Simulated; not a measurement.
**OCS (SMILES O=C=S): HSE06/STO-3G**

What is the energy change on altering one bond length of OCS at HSE06/STO-3G? 

The calculation is run with an electronic-structure code.

50 further runs of the same task are left out: 2 that didn't finish, 48 set aside as unsound or not needed.

**Experimental background.**

Microwave absorption spectroscopy gives ground-state bond lengths of $116 \pm 2$ pm for O–C and $156 \pm 3$ pm for C–S, quoted from earlier work [4]. These margins are unusually wide for microwave work on so small a molecule.

Laser-induced electron diffraction images the molecule within femtoseconds of ionization. For a cold beam of nearly pure ground-state OCS, a fit of scattering theory to the data gives $115 \pm 3$ pm for O–C and $155 \pm 4$ pm for C–S [4]. Both agree with the microwave values within the uncertainties. Freeing the O–S distance in the fit gives 270 pm, which the source takes as a linear molecule without sign of stretching [4].

Infrared spectroscopy of ices gives band positions for OCS in condensed surroundings. The C–O stretch lies at $2049\ \mathrm{cm^{-1}}$ in solid OCS on compact amorphous solid water at 10 K [2], and near $2040\ \mathrm{cm^{-1}}$ for OCS formed in irradiated CO:H$_2$S ice at 6 and 25 K [3]. In irradiated $^{13}$C$^{18}$O:CS$_2$ ice at 7 K, $^{18}$O$^{13}$CS is clearly identified at $1955\ \mathrm{cm^{-1}}$, whereas the $^{18}$OCS feature at $2009\ \mathrm{cm^{-1}}$ overlaps with C$_3$S$_2$ bands [3]. A band at $860\ \mathrm{cm^{-1}}$, seen when OCS and H atoms are codeposited on the water ice at 10 K, is assigned to the C–S stretch [2]. A harmonic calculation on the free molecule should place the C–O stretch higher, because anharmonicity lowers the fundamental by roughly $30\ \mathrm{cm^{-1}}$ and the ice lowers it further.

Infrared measurements in liquid argon give complexation enthalpies, from which energies for the isolated tetrel-bonded complexes are derived with large computed solvation, thermal and zero-point corrections: $-14.1 \pm 0.9$ kJ/mol with trimethylamine and $-13.6 \pm 1.2$ kJ/mol with dimethyl ether [1]. The difference lies within the uncertainties.

The experimental dipole moment, quoted from earlier work, is 0.715 D, described as pointing from O to S [1].

Sources

[1] "A Combined Experimental/Quantum-Chemical Study of Tetrel, Pnictogen, and Chalcogen Bonds of Linear Triatomic Molecules" (2021, doi:10.3390/molecules26226767)
[2] "Successive H-atom addition to solid OCS on compact amorphous solid water" (2021, arXiv:2109.02296)
[3] "Ice origins of OCS and chemistry of CS2-bearing ice mantles" (2024, arXiv:2410.07736)
[4] "Atomic-resolution imaging of carbonyl sulfide by laser-induced electron diffraction" (2019, arXiv:1905.03541)

This is context; the session makes no direct comparison.

### 1 The system as given

OCS: 3 atoms, total charge 0, spin state singlet. SMILES: `O=C=S`. Geometry: relaxed at PBE0-D4/def2-TZVP.

Bond lengths: O1–C2 1.152 Å, C2–S3 1.558 Å. Angles: O1–C2–S3 180.0°.

### 2 A single-point energy at HSE06/STO-3G

Contents of input.yaml:

```yaml
crystal:
  periodic: [false, false, false]
  atoms:
    - {symbol: O, position_ang: [0.921990, 0.684410, 0.582150]}
    - {symbol: C, position_ang: [0.096740, 0.071800, 0.061080]}
    - {symbol: S, position_ang: [-1.018720, -0.756210, -0.643230]}
basis:
  gaussian:
    orbitals: STO-3G
total_charge: 0
accuracy: high
hamiltonian:
  xc: hse06
```

Launch:

```console
$ dft run input.yaml --threads 1 --pin off --max-ram 3480MiB --events-out events.jsonl --progress --plain --runs-dir runs
```

Log:

```text
Warning: RAYON_NUM_THREADS=1 ignored (pool sized by the plan → 1); use --threads N
Functional definition: HSE06
  name "HSE06"
  parameter a = 0.25
  parameter omega = 0.11/bohr
  exchange = pbe_x - a*pbe_x_sr(omega) + a*exact_x_sr(omega)
  correlation = pbe_c
325 factors; integrals over basis functions are off by at most 2.3e-8 eV
48 factors; integrals over basis functions are off by at most 1.2e-9 eV
mean field evaluation 1: about -13750.0090 eV, gradient 2.1e1 eV
mean field evaluation 2: about -13747.6897 eV, gradient 3.7e1 eV
mean field evaluation 4: about -13751.2098 eV, gradient 2.6e0 eV
mean field evaluation 8: about -13751.2112 eV, gradient 2.6e-2 eV
mean field evaluation 16: about -13751.2112 eV, gradient 1.7e-9 eV
mean field -13751.21124095 eV, -505.3476921992 hartree, gradient 2.1e-9 eV, S^2 0.000000; 0 other end points of the search recorded, 0 dependent functions left out
reference -13751.21124203 eV, -505.3476922389 hartree; 15, 15 occupied and 4, 4 virtual orbitals, 325 factors
Total energy: -13751.21124203 eV, -505.3476922389 hartree
```

It took 0.5 s on 1 thread of Intel Xeon 6975P-C (Granite Rapids), shared host.

### 3 The distorted shape, same level

Contents of run.yaml:

```yaml
basis:
  gaussian: {orbitals: STO-3G}
crystal:
  periodic: [false, false, false]
  atoms:
    - {symbol: O, position_ang: [1.128302, 0.837562, 0.712417]}
    - {symbol: C, position_ang: [0.096740, 0.071800, 0.061080]}
    - {symbol: S, position_ang: [-1.018720, -0.756210, -0.643230]}
hamiltonian: {xc: {name: HSE06}}
accuracy: high
```

Launch:

```console
$ dft run run.yaml --threads 1 --pin off --max-ram 3480MiB --events-out events.jsonl --progress --plain --runs-dir runs
```

Log, cut to the lines that bear on the results:

```text
Warning: RAYON_NUM_THREADS=1 ignored (pool sized by the plan → 1); use --threads N
[... 6 set-up lines as earlier in the session ...]
322 factors; integrals over basis functions are off by at most 2.5e-8 eV
51 factors; integrals over basis functions are off by at most 6.5e-10 eV
mean field evaluation 1: about -13746.8644 eV, gradient 3.0e1 eV
mean field evaluation 2: about -13669.1963 eV, gradient 1.6e2 eV
mean field evaluation 4: about -13749.7633 eV, gradient 3.2e0 eV
mean field evaluation 8: about -13749.7486 eV, gradient 2.3e-1 eV
mean field evaluation 16: about -13749.7488 eV, gradient 4.5e-6 eV
mean field -13749.74882611 eV, -505.2939494450 hartree, gradient 7.6e-9 eV, S^2 0.000000; 0 other end points of the search recorded, 0 dependent functions left out
reference -13749.74882718 eV, -505.2939494845 hartree; 15, 15 occupied and 4, 4 virtual orbitals, 322 factors
Total energy: -13749.74882718 eV, -505.2939494845 hartree
```

Wall time 0.54 s (1 thread of Intel Xeon 6975P-C (Granite Rapids), shared host).

### 4 Summary of results

At HSE06/STO-3G:

```
                                                         quantity          value
                                        first shape: total energy  -505.34769 Eh
                                    distorted shape: total energy  -505.29395 Eh
energy change with the O1–C2 bond stretched from 1.152 to 1.440 Å       1.462 eV
```

In words: With the O1–C2 bond stretched from 1.152 to 1.440 Å the energy rises by 1.46 eV (34 kcal/mol). The first shape isn't relaxed at this level, so the change isn't measured from a minimum. The minimal basis adds a large error of its own.
